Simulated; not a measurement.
# C3H5F2 radical: one molecule under many settings, part 2 of 2

Gaussian basis; the settings change from run to run. The steps go on from the part before.

## Step 6: B97M-V/STO-3G

This run has atoms shaken by 0.08 Å, high accuracy.

Contents of in.yaml:

```yaml
crystal:
  periodic: [false, false, false]
  atoms:
    - {symbol: C, position_ang: [-0.401356, -0.274502, 1.395743]}
    - {symbol: C, position_ang: [0.283288, -0.465737, 0.040317]}
    - {symbol: F, position_ang: [1.549168, -0.582099, 0.154278]}
    - {symbol: C, position_ang: [0.157538, 0.598460, -0.999878]}
    - {symbol: F, position_ang: [-1.202227, 0.837493, -1.226365]}
    - {symbol: H, position_ang: [-1.404342, 0.286413, 1.310899]}
    - {symbol: H, position_ang: [-0.036239, -0.692851, 2.226657]}
    - {symbol: H, position_ang: [-0.028758, -1.426220, -0.514288]}
    - {symbol: H, position_ang: [0.667517, 0.406934, -2.080755]}
    - {symbol: H, position_ang: [0.519386, 1.535049, -0.575597]}
basis:
  gaussian: {orbitals: STO-3G}
magnetization: {spin_polarized: true, initial_magnetization: 1}
hamiltonian: {xc: {name: B97M-V}}
accuracy: high
output: {forces: true}
```

On the command line:

```
$ dft run in.yaml --threads 4 --pin off --events-out ev --progress --plain --max-ram 10444MiB
```

What it wrote (excerpt; [...] marks lines left out):

```text
Functional definition: B97M-V
  name "B97M-V"
  cite "Mardirossian & Head-Gordon, J. Chem. Phys. 142, 074111 (2015) doi:10.1063/1.4907719"
  cite "Becke, J. Chem. Phys. 107, 8554 (1997) doi:10.1063/1.475007"
  cite "Vydrov & Van Voorhis, J. Chem. Phys. 133, 244103 (2010) doi:10.1063/1.3521275"
  # Of w^i u^j: cxij and so on, Table III.
[...]
  gx(w, u) = cx00 + cx01*u + cx02*u^2 + (cx10 + cx11*u)*w
  gss(w, u) = css00 + css02*u^2 + css10*w + (css32*w^3 + css42*w^4)*u^2
  gos(w, u) = cos00 + cos01*u + cos03*u^3 + cos10*w + cos32*w^3*u^2
[...]
      + integral(e_c_pw_mod_opposite_spin*gos(b97_w_opposite, b97_u_opposite)) + vv10(b, c)
630 factors; integrals over basis functions are off by at most 4.1e-8 eV
[...]
mean field -8505.10130191 eV, -312.5567078803 hartree, gradient 4.7e-8 eV, S^2 0.755199; 0 other end points of the search recorded, 0 dependent functions left out
[...]
Atom 0 at    -0.401356    -0.274502     1.395743 Å, force    -4.400044     3.687630    -5.705920 eV/Å
Atom 1 at     0.283288    -0.465737     0.040317 Å, force    -4.816948    -3.294132    -0.596842 eV/Å
Atom 2 at     1.549168    -0.582099     0.154278 Å, force     9.441549    -1.083569     1.953570 eV/Å
Atom 3 at     0.157538     0.598460    -0.999878 Å, force    -2.199442     2.893829    -3.951056 eV/Å
Atom 4 at    -1.202227     0.837493    -1.226365 Å, force    -1.064040     0.047762    -0.553363 eV/Å
Atom 5 at    -1.404342     0.286413     1.310899 Å, force     1.887284    -1.198868     0.814754 eV/Å
Atom 6 at    -0.036239    -0.692851     2.226657 Å, force     1.657898    -2.009474     4.118068 eV/Å
Atom 7 at    -0.028758    -1.426220    -0.514288 Å, force    -1.131784     0.275729     0.828790 eV/Å
Atom 8 at     0.667517     0.406934    -2.080755 Å, force    -0.603697    -0.092037     2.987232 eV/Å
Atom 9 at     0.519386     1.535049    -0.575597 Å, force     1.229224     0.773130     0.104767 eV/Å
Dipole moment:     0.032069    -0.022028     0.048855 e Å
```

It took 16 s on 4 threads of Arm Neoverse V2, shared host; peak memory 0.77 GiB.

Largest force 9.702 eV/Å, dipole 0.30 D, ⟨S²⟩ 0.755.

## Step 7: SPW92/def2-SVPD

Set apart from the defaults: finite nuclei.

Contents of in.yaml:

```yaml
crystal:
  periodic: [false, false, false]
  atoms:
    - {symbol: C, position_ang: [-0.371606, -0.227828, 1.330302]}
    - {symbol: C, position_ang: [0.261876, -0.519790, 0.034258]}
    - {symbol: F, position_ang: [1.626371, -0.723686, 0.194721]}
    - {symbol: C, position_ang: [0.104901, 0.597762, -0.984948]}
    - {symbol: F, position_ang: [-1.235189, 0.769394, -1.258133]}
    - {symbol: H, position_ang: [-1.311993, 0.305251, 1.359786]}
    - {symbol: H, position_ang: [0.025540, -0.675443, 2.231003]}
    - {symbol: H, position_ang: [-0.144702, -1.445773, -0.403998]}
    - {symbol: H, position_ang: [0.621983, 0.334511, -1.910876]}
    - {symbol: H, position_ang: [0.505920, 1.534501, -0.589115]}
basis:
  gaussian: {orbitals: def2-SVPD, nuclear_model: gaussian}
magnetization: {spin_polarized: true, initial_magnetization: 1}
hamiltonian: {xc: {name: SPW92}}
```

Same command.

What it wrote:

```text
Functional definition: SPW92
  name "SPW92"
  cite "Dirac, Proc. Camb. Phil. Soc. 26, 376 (1930) doi:10.1017/S0305004100016108"
  cite "Slater, Phys. Rev. 81, 385 (1951) doi:10.1103/PhysRev.81.385"
  cite "Perdew & Wang, Phys. Rev. B 45, 13244 (1992) doi:10.1103/PhysRevB.45.13244"
  exchange = slater_x
  correlation = pw_c
1197 factors; their error is unknown
mean field evaluation 1: about -8547.9128 eV, gradient 3.5e1 eV
mean field evaluation 2: about -8543.1701 eV, gradient 4.6e1 eV
mean field evaluation 4: about -8553.7908 eV, gradient 2.0e0 eV
mean field evaluation 8: about -8553.7989 eV, gradient 6.7e-2 eV
mean field evaluation 16: about -8553.7304 eV, gradient 1.7e-4 eV
mean field -8553.73041167 eV, -314.3437947022 hartree, gradient 4.3e-5 eV, S^2 0.752148; 0 other end points of the search recorded, 0 dependent functions left out
reference -8553.73045122 eV, -314.3437961555 hartree; 21, 20 occupied and 125, 126 virtual orbitals, 1197 factors
Total energy: -8553.73045122 eV, -314.3437961555 hartree
```

It took 0.85 s on 4 threads of Arm Neoverse V2, shared host.

⟨S²⟩ 0.752.

## Step 8: wB97/pcseg-2

Set apart from the defaults: the search for lower states set to off.

in.yaml: that of step 7 with these lines changed.

```diff
@@ -14,4 +14,5 @@
 basis:
-  gaussian: {orbitals: def2-SVPD, nuclear_model: gaussian}
+  gaussian: {orbitals: pcseg-2}
 magnetization: {spin_polarized: true, initial_magnetization: 1}
-hamiltonian: {xc: {name: SPW92}}
+hamiltonian: {xc: {name: wB97}}
+scf: {lower_state_search: off}
```

Same command.

What it wrote (excerpt; [...] marks lines left out):

```text
Functional definition: wB97
  name "wB97"
  cite "Chai & Head-Gordon, J. Chem. Phys. 128, 084106 (2008) doi:10.1063/1.2834918"
  cite "Becke, J. Chem. Phys. 107, 8554 (1997) doi:10.1063/1.475007"
[...]
  # The coefficients of nought are those of the uniform gas.
[...]
      + integral(e_c_pw_opposite_spin*poly(b97_u_opposite, 1, cos1, cos2, cos3, cos4))
[...]
1050 factors; their error is unknown
348 factors; integrals over basis functions are off by at most 2.3e-5 eV
[...]
mean field -8626.43791409 eV, -317.0157461330 hartree, gradient 5.8e-6 eV, S^2 0.754503; 0 other end points of the search recorded, 0 dependent functions left out
reference -8626.43790486 eV, -317.0157457940 hartree; 21, 20 occupied and 199, 200 virtual orbitals, 1050 factors
Total energy: -8626.43790486 eV, -317.0157457940 hartree
Checks for a lower state left out: stability, starts, cluster_reference, orbital_swaps, neighbouring_geometries, increment
```

Run time: 4.3 s. Hardware: 4 threads of Arm Neoverse V2, shared host.

⟨S²⟩ 0.755.

## Step 9: PBE-QIDH/6-31++G**

Set apart from the defaults: high accuracy.

in.yaml: that of step 8 with these lines changed.

```diff
@@ -14,5 +14,6 @@
 basis:
-  gaussian: {orbitals: pcseg-2}
+  gaussian: {orbitals: "6-31++G**"}
 magnetization: {spin_polarized: true, initial_magnetization: 1}
-hamiltonian: {xc: {name: wB97}}
-scf: {lower_state_search: off}
+hamiltonian: {xc: {name: PBE-QIDH}}
+accuracy: high
+output: {forces: true}
```

Launched as before.

What it wrote (excerpt; [...] marks lines left out):

```text
Functional definition: PBE-QIDH
  name "PBE-QIDH"
  cite "Brémond, Sancho-García, Pérez-Jiménez & Adamo, J. Chem. Phys. 141, 031101 (2014) doi:10.1063/1.4890314"
  cite "Perdew, Burke & Ernzerhof, Phys. Rev. Lett. 77, 3865 (1996) doi:10.1103/PhysRevLett.77.3865"
[...]
2753 factors; integrals over basis functions are off by at most 3.3e-9 eV
[...]
mean field -8604.82354440 eV, -316.2214326977 hartree, gradient 7.7e-8 eV, S^2 0.757546; 0 other end points of the search recorded, 0 dependent functions left out
5 core orbitals not correlated: weight in the atoms' cores, before any rotation towards them, 1.000 or more for the frozen orbitals, at most 0.000 for the correlated occupied ones
reference -8604.82354684 eV, -316.2214327873 hartree; 16, 15 occupied and 104, 105 virtual orbitals, 2753 factors
second order -22.89348904 eV of doubles, -0.00000000 eV of singles
[...]
Atom 0 at    -0.371606    -0.227828     1.330302 Å, force    -0.044674     0.071185     0.225554 eV/Å
Atom 1 at     0.261876    -0.519790     0.034258 Å, force    -0.393095    -0.158049    -0.291933 eV/Å
Atom 2 at     1.626371    -0.723686     0.194721 Å, force     0.122504     0.022887     0.017323 eV/Å
Atom 3 at     0.104901     0.597762    -0.984948 Å, force     0.514528     0.030150     0.029113 eV/Å
Atom 4 at    -1.235189     0.769394    -1.258133 Å, force    -0.166182    -0.007159    -0.000392 eV/Å
Atom 5 at    -1.311993     0.305251     1.359786 Å, force     0.124789    -0.081262    -0.008153 eV/Å
Atom 6 at     0.025540    -0.675443     2.231003 Å, force    -0.060495     0.055077    -0.128841 eV/Å
Atom 7 at    -0.144702    -1.445773    -0.403998 Å, force     0.117265     0.160258     0.083827 eV/Å
Atom 8 at     0.621983     0.334511    -1.910876 Å, force    -0.115933     0.048269     0.141108 eV/Å
Atom 9 at     0.505920     1.534501    -0.589115 Å, force    -0.098706    -0.141357    -0.067605 eV/Å
Dipole moment:    -0.045250    -0.012649     0.050767 e Å
```

Run time: 24 s. Hardware: 4 threads of Arm Neoverse V2, shared host; peak memory 1 GiB.

Largest force 0.516 eV/Å, dipole 0.33 D, ⟨S²⟩ 0.758.

## Step 10: PBE0/cc-pVTZ

This run has atoms shaken by 0.08 Å.

Contents of in.yaml:

```yaml
crystal:
  periodic: [false, false, false]
  atoms:
    - {symbol: C, position_ang: [-0.247183, 0.041547, 1.240087]}
    - {symbol: C, position_ang: [0.341488, -0.651357, -0.109268]}
    - {symbol: F, position_ang: [1.578392, -0.783347, 0.322582]}
    - {symbol: C, position_ang: [0.151231, 0.528602, -0.891168]}
    - {symbol: F, position_ang: [-1.245370, 0.769923, -1.325433]}
    - {symbol: H, position_ang: [-1.329376, 0.299172, 1.295913]}
    - {symbol: H, position_ang: [0.038954, -0.627888, 2.226409]}
    - {symbol: H, position_ang: [-0.245249, -1.506315, -0.424476]}
    - {symbol: H, position_ang: [0.557590, 0.229524, -1.932691]}
    - {symbol: H, position_ang: [0.475214, 1.460339, -0.654619]}
basis:
  gaussian: {orbitals: cc-pVTZ}
magnetization: {spin_polarized: true, initial_magnetization: 1}
hamiltonian: {xc: {name: PBE0}}
```

Launched as before.

What it wrote:

```text
Functional definition: PBE0
  name "PBE0"
  cite "Adamo & Barone, J. Chem. Phys. 110, 6158 (1999) doi:10.1063/1.478522"
  cite "Perdew, Burke & Ernzerhof, Phys. Rev. Lett. 77, 3865 (1996) doi:10.1103/PhysRevLett.77.3865"
  parent pbe
  parameter a = 0.25
  parameter kappa = 0.804
  parameter beta = 0.06672455060314922
  exchange = (1 - a)*pbe_x(kappa = kappa, mu = beta*pi^2/3) + a*exact_x
  correlation = pbe_c(beta = beta)
1111 factors; their error is unknown
mean field evaluation 1: about -8612.6519 eV, gradient 2.8e1 eV
mean field evaluation 2: about -8612.6226 eV, gradient 2.8e1 eV
mean field evaluation 4: about -8616.0762 eV, gradient 1.4e0 eV
mean field evaluation 8: about -8616.0871 eV, gradient 7.9e-2 eV
mean field evaluation 16: about -8616.0748 eV, gradient 4.4e-4 eV
mean field -8616.07476655 eV, -316.6349074856 hartree, gradient 5.8e-5 eV, S^2 0.754233; 0 other end points of the search recorded, 0 dependent functions left out
reference -8616.07479089 eV, -316.6349083800 hartree; 21, 20 occupied and 199, 200 virtual orbitals, 1111 factors
Total energy: -8616.07479089 eV, -316.6349083800 hartree
```

It took 3.3 s on 4 threads of Arm Neoverse V2, shared host; peak memory 0.57 GiB.

⟨S²⟩ 0.754.

## Step 11: All runs side by side

```tsv
level	charge	multiplicity	geometry	functions	energy (eV)	time
B2PLYP/pcseg-2	0	2	relaxed	220	-8621.724	18 s
B3LYP/x2c-TZVPPall	0	4	relaxed	225	-8625.860	12 s
wB97X/6-31++G**	0	2	relaxed	125	-8622.869	6.5 s
CAM-B3LYP/def2-mTZVPP	0	2	relaxed	130	-8624.783	2.4 s
B97M-V/STO-3G	0	2	shaken	30	-8505.101	16 s
SPW92/def2-SVPD	0	2	relaxed	146	-8553.730	0.85 s
wB97/pcseg-2	0	2	relaxed	220	-8626.438	4.3 s
PBE-QIDH/6-31++G**	0	2	relaxed	125	-8612.455	24 s
PBE0/cc-pVTZ	0	2	shaken	220	-8616.075	3.3 s
```

## Step 12: Outcome

The summary covers parts 1 to 2.

| quantity | value |
| --- | --- |
| runs | 9 |
| quickest | SPW92/def2-SVPD, 0.85 s |
| slowest | PBE-QIDH/6-31++G**, 24 s |
| spread of total energies, same state and geometry | 72.7 eV |
| dipole, same state and geometry | 0.29 to 0.33 D |

Run time spans a factor of 28, from SPW92/def2-SVPD to PBE-QIDH/6-31++G**. The jobs differ in tasks and options as well as level. Total energies at one charge and spin differ by 73 eV between levels, so only differences within one level mean anything. At the PBE0-D4/def2-TZVP geometry and in the same state, the sound runs without point charges leave forces up to 0.57 eV/Å (wB97X/6-31++G**), against 9.7 eV/Å where the atoms were moved.
